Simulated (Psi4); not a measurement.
# C3H3NO (oxazole): HF/3-21G

What is the energy change on altering one bond length of C3H3NO (oxazole) at HF/3-21G? 

The calculation is run with Psi4 1.11.

1 further run of the same task is left out (set aside as unsound or not needed).

**What was measured.**

NIST CCCBDB quotes, for the gas: dipole moment 1.5 D.

The runs below are set against these values where they give the same quantity.

**1. The system as given**

C3H3NO: 8 atoms, total charge 0, spin state singlet. As SMILES, `c1cocn1`. The shape is that of a PBE0-D4/def2-TZVP optimisation.

Bond lengths: C1–C2 1.348 Å, C2–O3 1.358 Å, O3–C4 1.344 Å, C1–N5 1.382 Å, C4–N5 1.285 Å, C1–H6 1.078 Å, C2–H7 1.076 Å, C4–H8 1.079 Å. Some angles: C1–C2–O3 107.9°, C2–C1–N5 109.0°, C2–O3–C4 104.3°, O3–C4–N5 114.7°, C1–N5–C4 104.2°, C1–C2–H7 135.2°, O3–C2–H7 117.0°, C2–C1–H6 129.0°, N5–C1–H6 122.1°, O3–C4–H8 116.9°.

**2. Energy and forces at HF/3-21G**

File c3h3no_ase.py:

```python
import numpy as np
from ase.calculators.psi4 import Psi4
from ase import Atoms

a = Atoms(['C', 'C', 'O', 'C', 'N', 'H', 'H', 'H'], positions=[
    [-0.061900, 0.929600, 0.395600],
    [1.003400, 0.196300, 0.014100],
    [0.543600, -0.991000, -0.459600],
    [-0.792200, -0.904500, -0.335200],
    [-1.214100, 0.202900, 0.162800],
    [-0.086300, 1.920900, 0.818200],
    [2.069100, 0.345200, 0.007300],
    [-1.369200, -1.756600, -0.659100],
])
calc = Psi4(atoms=a, method='hf', basis='3-21G', memory='1600MB', num_threads=1, charge=0, multiplicity=1, label='calc')
calc.psi4.set_options({'puream': True, 'e_convergence': 1e-09, 'd_convergence': 1e-08, 'scf_type': 'pk'})
a.calc = calc

forces = a.get_forces()
print(f'energy: {a.get_potential_energy():.6f} eV')
print('forces / eV A^-1')
print(np.round(forces, 5))
```

Run with:

```console
python c3h3no_ase.py
```

calc.dat:

```text
[...]
  Running in c1 symmetry.
[...]
  Nuclear repulsion =  164.211462562789649
[...]
  Multiplicity = 1
[...]
  Nalpha       = 18
  Nbeta        = 18
[...]
    Number of basis functions: 51
[...]
   @RHF iter   1:  -243.18182378629436   -3.28107e-01   6.61097e-03 DIIS/ADIIS
[...]
   @RHF iter  13:  -243.24707354778553   -1.53477e-12   4.80537e-09 DIIS
[...]
    Orbital Energies [Eh]
    ---------------------
    Doubly Occupied:
       1A    -20.560439     2A    -15.504737     3A    -11.287613
       4A    -11.254778     5A    -11.218276     6A     -1.524660
       7A     -1.263470     8A     -1.050209     9A     -0.850112
      10A     -0.822882    11A     -0.761576    12A     -0.671839
      13A     -0.633377    14A     -0.603879    15A     -0.577499
      16A     -0.458850    17A     -0.454642    18A     -0.360064
[...]
  @RHF Final Energy:  -243.24707354778553
   => Energetics <=
    Nuclear Repulsion Energy =            164.2114625627896487
    One-Electron Energy =                -655.1992665998453731
    Two-Electron Energy =                 247.7407304892702200
    Total Energy =                       -243.2470735477855328
[...]
 Multipole Moments:
 ------------------------------------------------------------------------------------
     Multipole            Electronic (a.u.)      Nuclear  (a.u.)        Total (a.u.)
 ------------------------------------------------------------------------------------
 L = 1.  Multiply by 2.5417464519 to convert [e a0] to [Debye]
 Dipole X            :         -0.1931770            0.8217875            0.6286105
 Dipole Y            :         -0.8600986            0.8734873            0.0133888
 Dipole Z            :         -0.3525310            0.3168133           -0.0357176
 Magnitude           :                                                    0.6297668
[...]
  -Total Gradient:
     Atom            X                  Y                   Z
    ------   -----------------  -----------------  -----------------
       1       -0.026716545560    -0.024883472030    -0.008799917531
       2       -0.025321844715    -0.030509902177    -0.011333992869
       3       -0.002361668616     0.009105091299     0.004067519538
       4        0.046561857090     0.028315785545     0.008928881664
       5        0.002941711086     0.018377905957     0.007622324769
       6       -0.001261650929     0.011883327960     0.005136137918
       7        0.012849719339    -0.000625208041    -0.001106910849
       8       -0.006691577696    -0.011663528514    -0.004514042641
[...]
```

On the terminal:

```text
energy: -6619.090018 eV
forces / eV A^-1
[[ 1.37382  1.27956  0.45251]
 [ 1.3021   1.56888  0.58282]
 [ 0.12144 -0.4682  -0.20916]
 [-2.39431 -1.45606 -0.45914]
 [-0.15127 -0.94503 -0.39196]
 [ 0.06488 -0.61107 -0.26411]
 [-0.66076  0.03215  0.05692]
 [ 0.34409  0.59976  0.23212]]
```

Run time: 3.9 s. Hardware: 1 thread of Intel Xeon at 2.70GHz, shared host; peak memory 0.2 GiB.

**3. The distorted shape: the energy at HF/3-21G**

File c3h3no.dat:

```
memory 1600 mb

molecule mol {
  0 1
  C     -0.042380     0.136573     0.057526
  C      1.022920    -0.596727    -0.323974
  O      0.563120    -1.784027    -0.797674
  C     -0.772680    -1.697527    -0.673274
  N     -1.194580    -0.590127    -0.175274
  H     -0.086300     1.920900     0.818200
  H      2.088620    -0.447827    -0.330774
  H     -1.349680    -2.549627    -0.997174
  symmetry c1
  no_reorient
  no_com
}

set {
  reference     rhf
  puream        true
  e_convergence 1e-09
  d_convergence 1e-08
  scf_type      pk
}

e, wfn = energy("hf/3-21G", return_wfn=True)
oeprop(wfn, "MULLIKEN_CHARGES", "DIPOLE", "MAYER_INDICES")
```

Run with:

```console
psi4 c3h3no.dat c3h3no.out -n 1
```

c3h3no.out:

```text
[...]
  Running in c1 symmetry.
[...]
  Nuclear repulsion =  161.529978066420568
[...]
  Multiplicity = 1
[...]
  Nalpha       = 18
  Nbeta        = 18
[...]
    Number of basis functions: 51
[...]
   @RHF iter   1:  -243.01314105105303   -4.85486e-01   6.53926e-03 DIIS/ADIIS
[...]
   @RHF iter  14:  -243.08250918694574   -6.53699e-13   3.39077e-09 DIIS
[...]
    Orbital Energies [Eh]
    ---------------------
    Doubly Occupied:
       1A    -20.569141     2A    -15.518096     3A    -11.298712
       4A    -11.276299     5A    -11.263355     6A     -1.534496
       7A     -1.274842     8A     -1.053326     9A     -0.844211
      10A     -0.825580    11A     -0.740664    12A     -0.680347
      13A     -0.637492    14A     -0.587606    15A     -0.478933
      16A     -0.467665    17A     -0.418928    18A     -0.367138
[...]
  @RHF Final Energy:  -243.08250918694574
   => Energetics <=
    Nuclear Repulsion Energy =            161.5299780664205684
    One-Electron Energy =                -649.5513129613975707
    Two-Electron Energy =                 244.9388257080312883
    Total Energy =                       -243.0825091869457424
[...]
 Multipole Moments:
 ------------------------------------------------------------------------------------
     Multipole            Electronic (a.u.)      Nuclear  (a.u.)        Total (a.u.)
 ------------------------------------------------------------------------------------
 L = 1.  Multiply by 2.5417464519 to convert [e a0] to [Debye]
 Dipole X            :          4.2951811           -3.6987609            0.5964202
 Dipole Y            :         61.1690481          -61.2757775           -0.1067294
 Dipole Z            :         25.9112007          -25.9958096           -0.0846089
 Magnitude           :                                                    0.6117735
[...]
  Mulliken Charges: (a.u.)
   Center  Symbol    Alpha    Beta     Spin     Total
       1     C     2.93581  2.93581  0.00000  0.12837
       2     C     2.99065  2.99065  0.00000  0.01870
       3     O     4.31589  4.31589  0.00000 -0.63177
       4     C     2.78559  2.78559  0.00000  0.42882
       5     N     3.81100  3.81100  0.00000 -0.62200
       6     H     0.45484  0.45484  0.00000  0.09033
       7     H     0.35526  0.35526  0.00000  0.28947
       8     H     0.35096  0.35096  0.00000  0.29808
   Total alpha = 18.00000, Total beta = 18.00000, Total charge = -0.00000
[...]
```

It took 3.9 s on 1 thread of Intel Xeon at 2.70GHz, shared host; peak memory 0.19 GiB.

**4. Results**

At HF/3-21G:

```
                                                         quantity          value
                                        first shape: total energy  -243.24707 Eh
                                       first shape: dipole moment         1.60 D
                                         first shape: HOMO energy       -9.80 eV
                                         first shape: LUMO energy        4.23 eV
                                       first shape: HOMO–LUMO gap       14.03 eV
                            first shape: largest force on an atom     2.840 eV/Å
                                    distorted shape: total energy  -243.08251 Eh
                                   distorted shape: dipole moment         1.55 D
                                     distorted shape: HOMO energy       -9.99 eV
                                     distorted shape: LUMO energy        1.81 eV
                                   distorted shape: HOMO–LUMO gap       11.80 eV
energy change with the C1–H6 bond stretched from 1.078 to 1.940 Å       4.478 eV
```

With the C1–H6 bond stretched from 1.078 to 1.940 Å the energy rises by 4.48 eV (103 kcal/mol). The first shape isn't relaxed at this level, so the change isn't measured from a minimum. A restricted reference can't describe the breaking bond well at this length. The largest force (first shape) is 2.84 eV/Å: the shape isn't a stationary point for this species at this level. The measured dipole moment is 1.50 D (NIST CCCBDB); the computed value is 0.10 D (7 %) too high.
